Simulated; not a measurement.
# C₂H₄F₂: trial inputs and their diagnosis

3 inputs were typed for C₂H₄F₂. Each is run as it stands; the log then has to tell whether the result can be used.

Method: the settings change from run to run; program: unnamed code, Gaussian basis.

## Step 1: The relaxed structure

The geometry comes from an earlier relaxation with PBE0-D4 in a triple-zeta def2 set; it is a stationary point, not always the lowest conformer.

SMILES `FCCF`, 8 atoms, charge 0, spin multiplicity 1.

Atoms are counted from 1 here; the program's logs count them from 0.

Bond lengths: F1–C2 1.378 Å, C2–C3 1.498 Å, C2–H5 1.094 Å, C2–H6 1.095 Å, C3–F4 1.378 Å, C3–H7 1.095 Å, C3–H8 1.094 Å. Angles: F1–C2–C3 110.9°, F1–C2–H5 108.2°, F1–C2–H6 108.3°, C3–C2–H5 110.5°, C3–C2–H6 109.4°, H5–C2–H6 109.4°, C2–C3–F4 110.9°, C2–C3–H7 109.4°, C2–C3–H8 110.5°, F4–C3–H7 108.3°, F4–C3–H8 108.2°, H7–C3–H8 109.4°.

As a file:

| atom | x (Å) | y (Å) | z (Å) |
| --- | --- | --- | --- |
| F1 | -1.3000 | 0.7696 | 0.8675 |
| C2 | -0.1044 | 0.7092 | 0.1852 |
| C3 | 0.2292 | -0.7035 | -0.1835 |
| F4 | -0.6069 | -1.1623 | -1.1779 |
| H5 | -0.1910 | 1.3296 | -0.7118 |
| H6 | 0.6825 | 1.1121 | 0.8320 |
| H7 | 1.2602 | -0.7500 | -0.5511 |
| H8 | 0.1224 | -1.3618 | 0.6837 |

## Step 2: Input 1

Contents of in.yaml:

```yaml
crystal:
  periodic: [false, false, false]
  atoms:
    - {symbol: F, position_ang: [-1.247984, 0.738796, 0.832803]}
    - {symbol: C, position_ang: [-0.100250, 0.680816, 0.177786]}
    - {symbol: C, position_ang: [0.220067, -0.675355, -0.176191]}
    - {symbol: F, position_ang: [-0.582656, -1.115819, -1.130822]}
    - {symbol: H, position_ang: [-0.183352, 1.276393, -0.683284]}
    - {symbol: H, position_ang: [0.655224, 1.067634, 0.798768]}
    - {symbol: H, position_ang: [1.209745, -0.719952, -0.529090]}
    - {symbol: H, position_ang: [0.117526, -1.307329, 0.656367]}
basis:
  gaussian: {orbitals: def2-mTZVP, final_grid: {core_spheres: 1, valence_spheres: 1, degree: 5}}
hamiltonian: {xc: {name: PBE}}
```

Command:

```sh
$ dft run in.yaml --threads 4 --pin off --events-out ev --progress --plain --max-ram 10444MiB
```

The program printed:

```text
Functional definition: PBE
  name "PBE"
  cite "Perdew, Burke & Ernzerhof, Phys. Rev. Lett. 77, 3865 (1996) doi:10.1103/PhysRevLett.77.3865"
  parent pbe
  parameter kappa = 0.804
  parameter beta = 0.06672455060314922
  exchange = pbe_x(kappa = kappa, mu = beta*pi^2/3)
  correlation = pbe_c(beta = beta)
830 factors; their error is unknown
mean field evaluation 1: about -7560.7804 eV, gradient 5.4e1 eV
mean field evaluation 2: about -7556.6317 eV, gradient 6.8e1 eV
mean field evaluation 4: about -7567.0025 eV, gradient 1.2e0 eV
mean field evaluation 8: about -7547.6123 eV, gradient 2.5e1 eV
mean field evaluation 16: about -7548.7275 eV, gradient 8.2e-4 eV
mean field -7548.72754314 eV, -277.4106204991 hartree, gradient 3.2e-5 eV, S^2 0.000000; 0 other end points of the search recorded, 0 dependent functions left out
reference -7548.72769143 eV, -277.4106259485 hartree; 17, 17 occupied and 71, 71 virtual orbitals, 830 factors
Total energy: -7548.72769143 eV, -277.4106259485 hartree
```

It took 0.25 s on 4 threads of Arm Neoverse V2, shared host.

Diagnosis: It ended without an error, which proves nothing about the input. The integration grid is far too coarse. Its coordinates are also moved off the relaxed structure. Its energy carries the error of the grid. Cure: drop final_grid and take the default grid.

## Step 3: Input 2

Contents of in.yaml:

```yaml
crystal:
  periodic: [false, false, false]
  atoms:
    - {symbol: F, position_ang: [-1.299983, 0.769579, 0.867503]}
    - {symbol: C, position_ang: [-0.104427, 0.709184, 0.185194]}
    - {symbol: C, position_ang: [0.229237, -0.703495, -0.183532]}
    - {symbol: F, position_ang: [-0.606933, -1.162312, -1.177940]}
    - {symbol: H, position_ang: [-0.190992, 1.329576, -0.711754]}
    - {symbol: H, position_ang: [0.682525, 1.112119, 0.832050]}
    - {symbol: H, position_ang: [1.260151, -0.749950, -0.551135]}
    - {symbol: H, position_ang: [0.122423, -1.361801, 0.683716]}
basis:
  gaussian: {orbitals: cc-pVTZ-rifit}
hamiltonian: {xc: {name: revPBE}}
accuracy: high
output: {forces: true}
```

Same command.

The program printed (excerpt; [...] marks lines left out):

```text
Functional definition: revPBE
  name "revPBE"
  cite "Zhang & Yang, Phys. Rev. Lett. 80, 890 (1998) doi:10.1103/PhysRevLett.80.890"
  cite "Perdew, Burke & Ernzerhof, Phys. Rev. Lett. 77, 3865 (1996) doi:10.1103/PhysRevLett.77.3865"
[...]
5953 factors; integrals over basis functions are off by at most 7.5e-8 eV
[...]
mean field -7552.41347086 eV, -277.5460758445 hartree, gradient 4.0e-8 eV, S^2 0.000000; 0 other end points of the search recorded, 0 dependent functions left out
[...]
reference -7552.41347238 eV, -277.5460759002 hartree; 17, 17 occupied and 427, 427 virtual orbitals, 5953 factors
Total energy: -7552.41347238 eV, -277.5460759002 hartree
Atom 0 at    -1.299983     0.769579     0.867503 Å, force     2.243237    -0.122271    -1.318261 eV/Å
Atom 1 at    -0.104427     0.709184     0.185194 Å, force    -2.339144     0.068216     1.442510 eV/Å
Atom 2 at     0.229237    -0.703495    -0.183532 Å, force    -1.623235    -0.845200    -2.051146 eV/Å
Atom 3 at    -0.606933    -1.162312    -1.177940 Å, force     1.554582     0.867016     1.901640 eV/Å
Atom 4 at    -0.190992     1.329576    -0.711754 Å, force     0.079544    -0.076704    -0.002311 eV/Å
Atom 5 at     0.682525     1.112119     0.832050 Å, force     0.036433    -0.030302    -0.047098 eV/Å
Atom 6 at     1.260151    -0.749950    -0.551135 Å, force     0.007349     0.038883     0.053810 eV/Å
Atom 7 at     0.122423    -1.361801     0.683716 Å, force     0.041233     0.100363     0.020856 eV/Å
Dipole moment:     0.240844     0.047229     0.036996 e Å
```

Run time: 38 s. Hardware: 4 threads of Arm Neoverse V2, shared host; peak memory 5.7 GiB.

Diagnosis: The run converged, but a converged run isn't a right one. The set cc-pVTZ-rifit is made for fitting, not for orbitals. Its energy is that of an unsuitable basis. Fix: name an orbital basis such as cc-pVTZ, and keep the fitting set for the fitting key.

## Step 4: Input 3

Contents of in.yaml:

```yaml
crystal:
  periodic: [false, false, false]
  atoms:
    - {symbol: F, position_ang: [-2.859962, 1.693074, 1.908507]}
    - {symbol: C, position_ang: [-0.229739, 1.560204, 0.407427]}
    - {symbol: C, position_ang: [0.504321, -1.547688, -0.403771]}
    - {symbol: F, position_ang: [-1.335253, -2.557086, -2.591467]}
    - {symbol: H, position_ang: [-0.420182, 2.925067, -1.565858]}
    - {symbol: H, position_ang: [1.501555, 2.446661, 1.830510]}
    - {symbol: H, position_ang: [2.772332, -1.649891, -1.212497]}
    - {symbol: H, position_ang: [0.269331, -2.995962, 1.504175]}
basis:
  gaussian: {orbitals: cc-pVTZ-DK, fitting: {mean_field: cc-pVTZ-jkfit}}
hamiltonian: {xc: {name: B3LYP}}
output: {forces: true}
```

Same command.

The program printed (excerpt; [...] marks lines left out):

```text
Functional definition: B3LYP
  name "B3LYP"
  cite "Stephens, Devlin, Chabalowski & Frisch, J. Phys. Chem. 98, 11623 (1994) doi:10.1021/j100096a001"
  cite "Becke, Phys. Rev. A 38, 3098 (1988) doi:10.1103/PhysRevA.38.3098"
  cite "Lee, Yang & Parr, Phys. Rev. B 37, 785 (1988) doi:10.1103/PhysRevB.37.785"
  cite "Vosko, Wilk & Nusair, Can. J. Phys. 58, 1200 (1980) doi:10.1139/p80-159"
[...]
436 factors; integrals over basis functions are off by at most 8.5e-1 eV
[...]
mean field -7547.69391222 eV, -277.3726352634 hartree, gradient 5.9e-6 eV, S^2 0.000000; 10 other end points of the search recorded, 0 dependent functions left out
[...]
reference -7547.69423856 eV, -277.3726472563 hartree; 17, 17 occupied and 159, 159 virtual orbitals, 436 factors
Total energy: -7547.69423856 eV, -277.3726472563 hartree
Relativity: scalar
Atom 0 at    -2.859962     1.693074     1.908507 Å, force     0.987988    -0.061741    -0.542432 eV/Å
Atom 1 at    -0.229739     1.560204     0.407427 Å, force     0.509927     1.538265    -0.195546 eV/Å
Atom 2 at     0.504321    -1.547688    -0.403771 Å, force     0.961830    -1.249648     0.421642 eV/Å
Atom 3 at    -1.335253    -2.557086    -2.591467 Å, force     0.692832     0.391353     0.800636 eV/Å
Atom 4 at    -0.420182     2.925067    -1.565858 Å, force     0.138515    -1.183059     1.769460 eV/Å
Atom 5 at     1.501555     2.446661     1.830510 Å, force    -1.517152    -0.751591    -1.223131 eV/Å
Atom 6 at     2.772332    -1.649891    -1.212497 Å, force    -1.971242     0.067525     0.687253 eV/Å
Atom 7 at     0.269331    -2.995962     1.504175 Å, force     0.197303     1.248896    -1.717882 eV/Å
Dipole moment:     1.699376     0.333248     0.261046 e Å
```

Wall time 5.5 s (4 threads of Arm Neoverse V2, shared host).

What is wrong: It ended without an error, which proves nothing about the input. The geometry is stretched to more than twice its size. The shortest distance is 2.41 Å (C2–H5), against 1.09 Å in the relaxed molecule. Its energy is no property of the relaxed molecule. To mend it, use the relaxed coordinates.

## Step 5: Summary

| input | level | ended | cause | time |
| --- | --- | --- | --- | --- |
| 1 | PBE/def2-mTZVP | converged | the integration grid is far too coarse | 0.25 s |
| 2 | revPBE/cc-pVTZ-rifit | converged | the set cc-pVTZ-rifit is made for fitting, not for orbitals | 38 s |
| 3 | B3LYP/cc-pVTZ-DK | converged | the geometry is stretched to more than twice its size | 5.5 s |

**Reading.** 3 converged. The dangerous case is the input that converges on a wrong geometry, charge, spin, basis or grid: often only a look at the input shows it.
